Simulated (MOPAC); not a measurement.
A run for MOPAC: AM1 on SiH4 (SMILES [SiH4]).

```
AM1 1SCF PRECISE CHARGE=0 THREADS=1
H4Si

Si     0.02589752 1     0.24184204 1     0.17650129 1
H      1.29876743 1    -0.01850004 1     0.88781787 1
H      0.35531773 1     0.70756122 1    -1.19357250 1
H     -0.72857558 1     1.30836259 1     0.86869554 1
H     -0.77654015 1    -0.99446017 1     0.08273770 1
```

The log:

```
*******************************************************************************
 **                                                                           **
 **                              MOPAC v23.2.5                                **
 **                                                                           **
 *******************************************************************************
 ** MOPAC's Digital Object Identifier: https://doi.org/10.5281/zenodo.6511958 **
 **                                                                           **
 ** Please cite the open-source release paper for use of this MOPAC version:  **
 ** J. E. Moussa and J. J. P. Stewart (2026)                                  **
 ** MOPAC: An open-source semiempirical molecular orbital program             **
 ** J. Open Source Softw., 11(119), 8025, https://doi.org/10.21105/joss.08025 **
 *******************************************************************************

                              AM1 CALCULATION RESULTS

 *******************************************************************************
 *  AM1        - The AM1 Hamiltonian to be used
 *
 *
 *
 *                 CHARGE ON SYSTEM = 0
 *
 *
 *
 *  PRECISE    - TIGHTER CRITERIA TO BE USED
 *  1SCF       - DO 1 SCF AND THEN STOP
 *  THREADS=1  - MULTI-THREADING NOT USED
 *  T=         - A TIME OF 172800.0 SECONDS REQUESTED
 *  DUMP=N     - RESTART FILE WRITTEN EVERY 7200.0 SECONDS REQUESTED
 *******************************************************************************
AM1 1SCF PRECISE CHARGE=0 THREADS=1
 H4Si

   ATOM   CHEMICAL          X               Y               Z
  NUMBER   SYMBOL      (ANGSTROMS)     (ANGSTROMS)     (ANGSTROMS)

     1      Si          0.02589752  *   0.24184204  *   0.17650129  *
     2       H          1.29876743  *  -0.01850004  *   0.88781787  *
     3       H          0.35531773  *   0.70756122  *  -1.19357250  *
     4       H         -0.72857558  *   1.30836259  *   0.86869554  *
     5       H         -0.77654015  *  -0.99446017  *   0.08273770  *



          CARTESIAN COORDINATES

    NO.       ATOM           X           Y           Z

     1        Si          0.0259      0.2418      0.1765
     2         H          1.2988     -0.0185      0.8878
     3         H          0.3553      0.7076     -1.1936
     4         H         -0.7286      1.3084      0.8687
     5         H         -0.7765     -0.9945      0.0827

  H: (AM1): M.J.S. DEWAR ET AL, J. AM. CHEM. SOC. 107 3902-3909 (1985)
 Si: (AM1): M.J.S.DEWAR, C. JIE, ORGANOMETALLICS, 6, 1486-1490 (1987).

           Empirical Formula: H4 Si  =     5 atoms



      MOLECULAR POINT GROUP   :   C1


      RHF CALCULATION, NO. OF DOUBLY OCCUPIED LEVELS = 4


 -------------------------------------------------------------------------------
 AM1 1SCF PRECISE CHARGE=0 THREADS=1
 H4Si



     1SCF WAS SPECIFIED, SO BFGS WAS NOT USED
     SCF FIELD WAS ACHIEVED


                              AM1 CALCULATION
                                                       MOPAC v23.2.5 Linux




          FINAL HEAT OF FORMATION =          4.47305 KCAL/MOL =      18.71526 KJ/MOL


          COSMO AREA              =         80.17 SQUARE ANGSTROMS
          COSMO VOLUME            =         65.74 CUBIC ANGSTROMS

          IONIZATION POTENTIAL    =         12.232620 EV
          HOMO LUMO ENERGIES (EV) =        -12.233  1.546
          NO. OF FILLED LEVELS    =          4
          MOLECULAR WEIGHT        =         32.1171         POINT GROUP:  C1

          MOLECULAR DIMENSIONS (Angstroms)

            Atom       Atom       Distance
            H     5    H     4     2.43373
            H     2    H     3     2.39780
            H     3    H     4     1.71028


          SCF CALCULATIONS        =          1





   ATOM   CHEMICAL          X               Y               Z
  NUMBER   SYMBOL      (ANGSTROMS)     (ANGSTROMS)     (ANGSTROMS)

     1      Si          0.02589752  *   0.24184204  *   0.17650129  *
     2       H          1.29876743  *  -0.01850004  *   0.88781787  *
     3       H          0.35531773  *   0.70756122  *  -1.19357250  *
     4       H         -0.72857558  *   1.30836259  *   0.86869554  *
     5       H         -0.77654015  *  -0.99446017  *   0.08273770  *

                             CARTESIAN COORDINATES

   1   Si        0.025897520     0.241842040     0.176501290
   2    H        1.298767430    -0.018500040     0.887817870
   3    H        0.355317730     0.707561220    -1.193572500
   4    H       -0.728575580     1.308362590     0.868695540
   5    H       -0.776540150    -0.994460170     0.082737700


           Empirical Formula: H4 Si  =     5 atoms



      MOLECULAR POINT GROUP   :   C1


                  EIGENVALUES
 -16.04462 -12.35862 -12.31858 -12.23262   1.54612   1.59945   1.62344   2.09605


              NET ATOMIC CHARGES AND DIPOLE CONTRIBUTIONS

  ATOM NO.   TYPE          CHARGE      No. of ELECS.   s-Pop       p-Pop
    1         Si           0.602570        3.3974     0.87166     2.52577
    2          H          -0.150402        1.1504     1.15040
    3          H          -0.150916        1.1509     1.15092
    4          H          -0.150625        1.1506     1.15062
    5          H          -0.150628        1.1506     1.15063
 DIPOLE           X         Y         Z       TOTAL
 POINT-CHG.    -0.032    -0.027     0.046     0.062
 HYBRID         0.005     0.005    -0.009     0.012
 SUM           -0.027    -0.022     0.037     0.050


          ATOMIC ORBITAL ELECTRON POPULATIONS

     Atom    s        px        py        pz
    1 Si   0.87166   0.84131   0.84065   0.84381
    2  H   1.15040
    3  H   1.15092
    4  H   1.15062
    5  H   1.15063

 **********************
 *                    *
 * JOB ENDED NORMALLY *
 *                    *
 **********************




 == MOPAC DONE ==
```

The run finished.

Cost: very roughly 0.020 core-seconds.
